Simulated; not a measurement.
# CSF+ (triplet): inputs that go wrong

2 inputs are run for CSF+ (triplet) as typed; the log has to tell whether the result can be used and what must change.

The runs use an electronic-structure code, Gaussian basis; the settings change from run to run.

26 further runs of the same task are left out: 11 that didn't finish, 15 set aside as unsound or not needed.

**1. The system**

The geometry is a PBE0/def2-TZVP stationary point (not a proven minimum) of the parent state, kept for this charge and spin.

3 atoms, charge 1, spin multiplicity 3.

Atoms are counted from 1 here; the program's logs count them from 0.

Bond lengths: F1–C2 1.296 Å, C2–S3 1.571 Å. Angles: F1–C2–S3 132.1°.

**2. Input 1**

in.yaml

```yaml
crystal:
  periodic: [false, false, false]
  atoms:
    - {symbol: F, position_ang: [0.000000, -0.166439, 1.549273]}
    - {symbol: C, position_ang: [0.000000, 0.451313, 0.410307]}
    - {symbol: S, position_ang: [0.000000, -0.070435, -1.071629]}
basis:
  gaussian: {orbitals: cc-pVDZ}
total_charge: 1
magnetization: {spin_polarized: false, initial_magnetization: 2}
correlation: {method: ccsd_t, frozen_orbitals: {F: 0}}
scf: {lower_state_search: light}
output: {forces: true}
```

Command:

```
$ dft run in.yaml --threads 1 --pin off --events-out ev --progress --plain --max-ram 2393MiB
```

The program printed:

```text
Functional definition: HF
  name "HF"
  cite "Fock, Z. Phys. 61, 126 (1930) doi:10.1007/BF01340294"
  parent pbe
  exchange = exact_x
  correlation = 0
Error: "frozen_orbitals" has no count for C
```

Run time: 0.1 s. Hardware: 1 thread of AMD EPYC, shared host.

What is wrong: The run was refused. The frozen-orbital counts are incomplete or too large. Cure: leave frozen_orbitals out, or give each element a count that its core has.

**3. Input 2**

in.yaml

```yaml
crystal:
  periodic: [false, false, false]
  atoms:
    - {symbol: F, position_ang: [0.000000, -0.166439, 1.549273]}
    - {symbol: C, position_ang: [0.000000, 0.451313, 0.410307]}
    - {symbol: S, position_ang: [0.000000, -0.070435, -1.071629]}
basis:
  gaussian: {orbitals: cc-pVDZ}
total_charge: 1
magnetization: {spin_polarized: false, initial_magnetization: 2}
correlation: {method: fic_mrcisd_q, electrons: valence}
```

Same command.

The program printed:

```text
Error: this correlation method needs an active space: name one as the reference
```

Run time: 0.06 s. Hardware: 1 thread of AMD EPYC, shared host.

Diagnosis: The run was refused. This method needs an active space and has none. Fix: add an active_space block.

**4. How the runs ended**

| input | level | ended | cause | time |
| --- | --- | --- | --- | --- |
| 1 | CCSD(T) on ROHF/cc-pVDZ | refused | the frozen-orbital counts are incomplete or too large | 0.1 s |
| 2 | 'fic_mrcisd_q'/cc-pVDZ | refused | this method needs an active space and has none | 0.06 s |

2 refused.
